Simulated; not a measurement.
**BH₄ (doublet): correlated methods under varied settings at distance B1–H5 = 3.318 Å**

Aim: run BH₄ (doublet) at one geometry under a spread of methods and options, and see what each costs and gives.

Method: the settings change from run to run; program: unnamed code, Gaussian basis.

21 further runs of the same task are left out: 13 that didn't finish, 8 set aside as unsound or not needed.

## Step 1: The geometry

The geometry derives from a PBE0/def2-TZVP stationary point (not a proven minimum). One bond is set to the value named and the two fragments are kept rigid.

5 atoms, charge 0, spin multiplicity 2.

Atoms are counted from 1 here; the program's logs count them from 0.

Bond lengths: B1–H2 1.220 Å, B1–H3 1.220 Å, B1–H4 1.220 Å. Angles: H2–B1–H3 96.8°, H2–B1–H4 96.8°, H3–B1–H4 139.9°.

Coordinates:

```xyz
5

B    -0.0493    0.0950    0.0940
H     0.3654    0.9074    0.9047
H    -0.4736   -0.7127    0.9045
H    -0.4621    0.9036   -0.7214
H     1.0993   -2.1167   -2.0965
```

## Step 2: MRCISD+Q(relaxed)(3,4)/6-31G

The input, in.yaml:

```yaml
crystal:
  periodic: [false, false, false]
  atoms:
    - {symbol: B, position_ang: [-0.049311, 0.094950, 0.094042]}
    - {symbol: H, position_ang: [0.365374, 0.907445, 0.904695]}
    - {symbol: H, position_ang: [-0.473638, -0.712744, 0.904503]}
    - {symbol: H, position_ang: [-0.462123, 0.903596, -0.721401]}
    - {symbol: H, position_ang: [1.099289, -2.116715, -2.096478]}
basis:
  gaussian: {orbitals: 6-31G}
magnetization: {spin_polarized: false, initial_magnetization: 1}
correlation: {method: fic_mrcisd_q_relaxed, electrons: valence, active_space: {window: {electrons: 3, orbitals: 4}}}
```

Run with:

```console
$ dft run in.yaml --threads 1 --pin off --events-out ev --progress --plain --max-ram 2393MiB
```

Log (excerpt; [...] marks lines left out):

```text
Functional definition: HF
  name "HF"
  cite "Fock, Z. Phys. 61, 126 (1930) doi:10.1007/BF01340294"
  parent pbe
[...]
254 factors; integrals over basis functions are off by at most 2.6e-4 eV
[...]
mean field -729.89953274 eV, -26.8233130846 hartree, gradient 2.5e-6 eV, S^2 0.750000; 0 other end points of the search recorded, 0 dependent functions left out
reference -729.89953274 eV, -26.8233130846 hartree; 5, 4 occupied and 12, 13 virtual orbitals, 254 factors
state -730.44164198 eV, -26.8432352315 hartree
contracted CI cycle   1: correlation 0.00000000 eV, 0.0000000000 hartree, residual 8.79e0 eV
contracted CI cycle   2: correlation -1.46028154 eV, -0.0536643566 hartree, residual 1.82e0 eV
contracted CI cycle   3: correlation -1.53423684 eV, -0.0563821639 hartree, residual 7.03e-1 eV
contracted CI cycle   4: correlation -1.54476574 eV, -0.0567690940 hartree, residual 2.97e-1 eV
contracted CI cycle   5: correlation -1.54705716 eV, -0.0568533020 hartree, residual 1.23e-1 eV
contracted CI cycle   6: correlation -1.54753559 eV, -0.0568708839 hartree, residual 6.11e-2 eV
contracted CI cycle   7: correlation -1.54764131 eV, -0.0568747693 hartree, residual 3.13e-2 eV
contracted CI cycle   8: correlation -1.54766576 eV, -0.0568756675 hartree, residual 1.54e-2 eV
contracted CI cycle   9: correlation -1.54767123 eV, -0.0568758687 hartree, residual 6.92e-3 eV
contracted CI cycle  10: correlation -1.54767247 eV, -0.0568759141 hartree, residual 3.70e-3 eV
[...]
contracted CI cycle  12: correlation -1.54767304 eV, -0.0568759350 hartree, residual 1.22e-3 eV
state -730.44164198 eV, -26.8432352315 hartree; corrected -732.04583847 eV, -26.9021883654 hartree
state -730.41478410 eV, -26.8422482227 hartree
contracted CI cycle   1: correlation 0.00000000 eV, 0.0000000000 hartree, residual 8.81e0 eV
contracted CI cycle   2: correlation -1.49574378 eV, -0.0549675699 hartree, residual 1.76e0 eV
contracted CI cycle   3: correlation -1.56474340 eV, -0.0575032592 hartree, residual 5.93e-1 eV
contracted CI cycle   4: correlation -1.57206264 eV, -0.0577722364 hartree, residual 2.22e-1 eV
contracted CI cycle   5: correlation -1.57334766 eV, -0.0578194600 hartree, residual 8.76e-2 eV
contracted CI cycle   6: correlation -1.57360567 eV, -0.0578289418 hartree, residual 5.33e-2 eV
contracted CI cycle   7: correlation -1.57368693 eV, -0.0578319280 hartree, residual 3.26e-2 eV
contracted CI cycle   8: correlation -1.57371549 eV, -0.0578329775 hartree, residual 1.69e-2 eV
contracted CI cycle   9: correlation -1.57372277 eV, -0.0578332449 hartree, residual 6.67e-3 eV
contracted CI cycle  10: correlation -1.57372379 eV, -0.0578332827 hartree, residual 2.24e-3 eV
contracted CI cycle  11: correlation -1.57372390 eV, -0.0578332867 hartree, residual 6.95e-4 eV
state -730.41478410 eV, -26.8422482227 hartree; corrected -732.04784466 eV, -26.9022620915 hartree
state -730.41478410 eV, -26.8422482227 hartree; corrected -732.04784466 eV, -26.9022620915 hartree
WARN: the results are in doubt because another end's mean lies 0.027 eV lower, and its corrected mean 0.002 eV higher
Total energy: -732.04784466 eV, -26.9022620915 hartree
In doubt: another end's mean lies 0.027 eV lower, and its corrected mean 0.002 eV higher
```

Run time: 0.39 s. Hardware: 1 thread of Arm Neoverse V2, shared host.

From the report: 24 determinants; active occupations 1.98, 1.00, 0.02, 0.00. Mind the lines of doubt at the end of the log.

## Step 3: MP2 on ROHF/def2-SVPD

Changes to in.yaml since step 2:

```diff
@@ -9,4 +9,5 @@
 basis:
-  gaussian: {orbitals: 6-31G}
+  gaussian: {orbitals: def2-SVPD}
 magnetization: {spin_polarized: false, initial_magnetization: 1}
-correlation: {method: fic_mrcisd_q_relaxed, electrons: valence, active_space: {window: {electrons: 3, orbitals: 4}}}
+correlation: {method: mp2, electrons: outside_noble_gas}
+accuracy: high
```

Launched as before.

Log:

```text
Functional definition: HF
  name "HF"
  cite "Fock, Z. Phys. 61, 126 (1930) doi:10.1007/BF01340294"
  parent pbe
  exchange = exact_x
  correlation = 0
1058 factors; integrals over basis functions are off by at most 3.3e-9 eV
mean field evaluation 1: about -728.7035 eV, gradient 1.1e1 eV
mean field evaluation 2: about -728.7032 eV, gradient 1.1e1 eV
mean field evaluation 4: about -729.7811 eV, gradient 1.1e0 eV
mean field evaluation 8: about -729.7986 eV, gradient 7.2e-5 eV
mean field -729.79857549 eV, -26.8196029740 hartree, gradient 1.3e-8 eV, S^2 0.750000; 0 other end points of the search recorded, 0 dependent functions left out
mean field evaluation 16: about -728.7916 eV, gradient 8.6e0 eV
1 core orbitals not correlated: weight in the atoms' cores, before any rotation towards them, 1.000 or more for the frozen orbitals, at most 0.000 for the correlated occupied ones
reference -729.79857549 eV, -26.8196029740 hartree; 4, 3 occupied and 47, 48 virtual orbitals, 1058 factors
second order -2.72581955 eV of doubles, -0.00013753 eV of singles
Total energy: -732.52453257 eV, -26.9197800491 hartree
```

Wall time 0.54 s (1 thread of Arm Neoverse V2, shared host).

## Step 4: CCSDT(Q) on UHF/6-31G

Changes to in.yaml since step 3:

```diff
@@ -9,5 +9,5 @@
 basis:
-  gaussian: {orbitals: def2-SVPD}
-magnetization: {spin_polarized: false, initial_magnetization: 1}
-correlation: {method: mp2, electrons: outside_noble_gas}
-accuracy: high
+  gaussian: {orbitals: 6-31G}
+magnetization: {spin_polarized: true, initial_magnetization: 1}
+correlation: {method: ccsdt_q, electrons: outside_noble_gas}
+scf: {omitted_lower_state_checks: [cluster_reference]}
```

Same command.

Log (excerpt; [...] marks lines left out):

```text
Functional definition: HF
  name "HF"
  cite "Fock, Z. Phys. 61, 126 (1930) doi:10.1007/BF01340294"
  parent pbe
[...]
386 factors; integrals over basis functions are off by at most 8.4e-8 eV
[...]
mean field -729.89964864 eV, -26.8233173438 hartree, gradient 1.4e-6 eV, S^2 0.750033; 5 other end points of the search recorded, 0 dependent functions left out
1 core orbitals not correlated: weight in the atoms' cores, before any rotation towards them, 1.000 or more for the frozen orbitals, at most 0.000 for the correlated occupied ones
reference -729.89964864 eV, -26.8233173438 hartree; 4, 3 occupied and 12, 13 virtual orbitals, 386 factors
second order -1.57880768 eV of doubles, -0.00000000 eV of singles
cycle   1  -1.94424908 eV  change   -3.7e-1 eV  update   4.6e-2
[...]
cycle  15  -2.13839179 eV  change   -8.1e-8 eV  update   4.6e-7
perturbative correction -0.00028261 eV, -0.0000103857 hartree
Total energy: -732.03832303 eV, -26.9019121781 hartree
Checks for a lower state left out: cluster_reference
```

It took 1.6 s on 1 thread of Arm Neoverse V2, shared host.

From the report: ⟨S²⟩ of the determinant 0.750 (pure doublet: 0.75); correlation -2.1387 eV; T1 0.006; largest double amplitude 0.06.

## Step 5: CCSDT(Q)/B on UHF/6-31G

Changes to in.yaml since step 4:

```diff
@@ -11,3 +11,3 @@
 magnetization: {spin_polarized: true, initial_magnetization: 1}
-correlation: {method: ccsdt_q, electrons: outside_noble_gas}
-scf: {omitted_lower_state_checks: [cluster_reference]}
+correlation: {method: ccsdt_q_b, electrons: outside_noble_gas}
+accuracy: high
```

Launched as before.

Log (excerpt; [...] marks lines left out):

```text
Functional definition: HF
  name "HF"
  cite "Fock, Z. Phys. 61, 126 (1930) doi:10.1007/BF01340294"
  parent pbe
[...]
404 factors; integrals over basis functions are off by at most 8.1e-9 eV
[...]
mean field -729.89964864 eV, -26.8233173437 hartree, gradient 2.2e-8 eV, S^2 0.750033; 6 other end points of the search recorded, 0 dependent functions left out
determinant -729.89964864 eV, -26.8233173437 hartree, with singles and doubles -732.00638897 eV, -26.9007386228 hartree
determinant -726.90037302 eV, -26.7130959977 hartree, with singles and doubles -728.75431009 eV, -26.7812269284 hartree
determinant -726.55942019 eV, -26.7005662125 hartree, with singles and doubles -728.36737280 eV, -26.7670072453 hartree
determinant -724.68361442 eV, -26.6316316217 hartree, with singles and doubles -726.71456093 eV, -26.7062675293 hartree
1 core orbitals not correlated: weight in the atoms' cores, before any rotation towards them, 1.000 or more for the frozen orbitals, at most 0.000 for the correlated occupied ones
reference -729.89964864 eV, -26.8233173437 hartree; 4, 3 occupied and 12, 13 virtual orbitals, 404 factors
second order -1.57880769 eV of doubles, -0.00000000 eV of singles
cycle   1  -1.94424896 eV  change   -3.7e-1 eV  update   4.6e-2
[...]
cycle  30  -2.13839179 eV  change   9.2e-11 eV  update  7.1e-10
perturbative correction -0.00026748 eV, -0.0000098297 hartree
Total energy: -732.03830791 eV, -26.9019116222 hartree
```

Wall time 2.3 s (1 thread of Arm Neoverse V2, shared host).

From the report: ⟨S²⟩ of the determinant 0.750 (pure doublet: 0.75); correlation -2.1387 eV; T1 0.006; largest double amplitude 0.06.

## Step 6: BCCD(T) on UHF/cc-pVDZ

Changes to in.yaml since step 5:

```diff
@@ -9,5 +9,5 @@
 basis:
-  gaussian: {orbitals: 6-31G}
+  gaussian: {orbitals: cc-pVDZ}
 magnetization: {spin_polarized: true, initial_magnetization: 1}
-correlation: {method: ccsdt_q_b, electrons: outside_noble_gas}
-accuracy: high
+correlation: {method: bccd_t, electrons: valence}
+output: {forces: true}
```

Launched as before.

Log (excerpt; [...] marks lines left out):

```text
Functional definition: HF
  name "HF"
  cite "Fock, Z. Phys. 61, 126 (1930) doi:10.1007/BF01340294"
  parent pbe
[...]
301 factors; integrals over basis functions are off by at most 1.1e-3 eV
[...]
mean field -730.33392084 eV, -26.8392765528 hartree, gradient 3.0e-6 eV, S^2 0.750048; 4 other end points of the search recorded, 0 dependent functions left out
determinant -730.33392084 eV, -26.8392765528 hartree, with singles and doubles -733.63810710 eV, -26.9607031580 hartree
determinant -727.46038089 eV, -26.7336759075 hartree, with singles and doubles -730.40977757 eV, -26.8420642362 hartree
determinant -727.18918169 eV, -26.7237095206 hartree, with singles and doubles -730.07999101 eV, -26.8299448035 hartree
determinant -727.13163691 eV, -26.7215947888 hartree, with singles and doubles -730.01675152 eV, -26.8276207953 hartree
[...]
reference -730.33392084 eV, -26.8392765528 hartree; 4, 3 occupied and 29, 30 virtual orbitals, 301 factors
second order -2.60539005 eV of doubles, -0.00000000 eV of singles
cycle   1  -3.28265670 eV  change   -8.8e-2 eV  update   9.8e-3
[...]
cycle  12  -3.28349984 eV  change    7.2e-8 eV  update   6.8e-7
perturbative correction -0.05077243 eV, -0.0018658525 hartree
[...]
Total energy: -733.66819311 eV, -26.9618087986 hartree
Atom 0 at    -0.049311     0.094950     0.094042 Å, force    -1.612396     2.781086     2.753307 eV/Å
Atom 1 at     0.365374     0.907445     0.904695 Å, force     1.372564    -0.070456    -0.060321 eV/Å
Atom 2 at    -0.473638    -0.712744     0.904503 Å, force     0.119158    -1.233790    -1.470492 eV/Å
Atom 3 at    -0.462123     0.903596    -0.721401 Å, force     0.117414    -1.478583    -1.224250 eV/Å
Atom 4 at     1.099289    -2.116715    -2.096478 Å, force     0.003262     0.001742     0.001755 eV/Å
Dipole moment:     0.093512    -0.080230    -0.079096 e Å
```

Run time: 1.6 s. Hardware: 1 thread of Arm Neoverse V2, shared host.

From the report: ⟨S²⟩ of the determinant 0.750 (pure doublet: 0.75); correlation -3.3343 eV; largest double amplitude 0.04.

[end of part 1 of 2]
